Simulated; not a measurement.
With plane-wave PAW r²SCAN, Nb in the bcc (W type) structure (Im-3m) relaxes to a = 3.302 Å.

Electronic character: metallic (no gap). Gap from r²SCAN with spin–orbit coupling: none (metallic).

An equation-of-state fit gives a bulk modulus of 172 GPa. The relaxed-ion elastic constants in GPa are C11 = 252, C12 = 137, C44 = 11.8. The elastic constants imply a Debye temperature near 215 K.

Measured, for comparison: a (Å) 3.294 [static lattice; 0 K; as given in Daniel Mejia-Rodriguez, S. B. Trickey, Physical review. B. (2018), arXiv:1807.09216] against 3.302; B₀ (GPa) 173 [static lattice; 0 K; as given in Daniel Mejia-Rodriguez, S. B. Trickey, Physical review. B. (2018), arXiv:1807.09216] against 172; C11 (GPa) 253 [0 K or low temperature; 4 K; as given in Rui Wang, Xiaoxiao Ma, Linfeng Zhang et al., Physical Review Materials (2022), arXiv:2209.12322] against 252. The calculation is for a static lattice.

The r²SCAN relaxation kept the symmetry of its start. No spin polarisation was allowed. As this level gives no gap, shear constants depend on the k-mesh and smearing (Fermi–Dirac, 0.1 eV here). On the denser mesh and wider smearing of the elastic run this cell carries a stress of 0.4 GPa. Scalar-relativistic: spin–orbit coupling is off unless named, which matters more the heavier the elements.

Potentials: the earlier of the program's two PAW sets. The files were generated under PBE; for other functionals the program regenerates the frozen cores, and for LDA and PBEsol the local potential too.
